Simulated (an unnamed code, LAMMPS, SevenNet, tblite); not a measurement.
Zinc-blende GaAs, equilibrium lattice constant a

Reference value: 5.64 Å (measured, static lattice: zero-point anharmonic expansion removed; as tabulated in Mejia-Rodriguez and Trickey (2018), arXiv:1807.09216).

What do BOP GaAs.bop.table, GFN2-xTB, SevenNet-l3i5, PBE, PBE-D3(BJ), r²SCAN-D4, PBE0 give, and how far is each from the reference?


```
level (code)                 value (Å)  error (%)
---------------------------  ---------  ---------
BOP GaAs.bop.table (LAMMPS)      5.664      +0.43
GFN2-xTB (tblite)                6.046      +7.20
SevenNet-l3i5                    5.753      +2.00
PBE (unnamed code)                     5.745      +1.86
PBE-D3(BJ) (unnamed code)              5.676      +0.64
r²SCAN-D4 (unnamed code)               5.644      +0.07
PBE0 (unnamed code)                    5.677      +0.66
```

Leaving aside BOP GaAs.bop.table (such potentials are often fitted to it): Of the ranked levels r²SCAN-D4 (+0.07 %) comes nearest. Among them GFN2-xTB (+7.20 %) misses by most. Of the ranked levels only r²SCAN-D4 lands within 0.3 %.

GFN2-xTB: the method was fitted mainly to molecules. GFN2-xTB: the gap of the solid is closed in this run. GFN2-xTB: the run uses a supercell at the zone centre in place of a k mesh. Cutoffs and k meshes differ between the levels. The unnamed code's density-functional and Hartree–Fock values are scalar-relativistic unless marked +SOC, with PAW data made under PBE.

Empirical potentials (BOP GaAs.bop.table) are fitted to chosen data: where that held the value shown, agreement is built in, and what lay outside the fit can be far off. Machine-learned potentials (SevenNet-l3i5) are trained on DFT data: a solid inside that data is no test of them.

Differences are worked out from the printed values.

The unnamed code is an electronic-structure program.
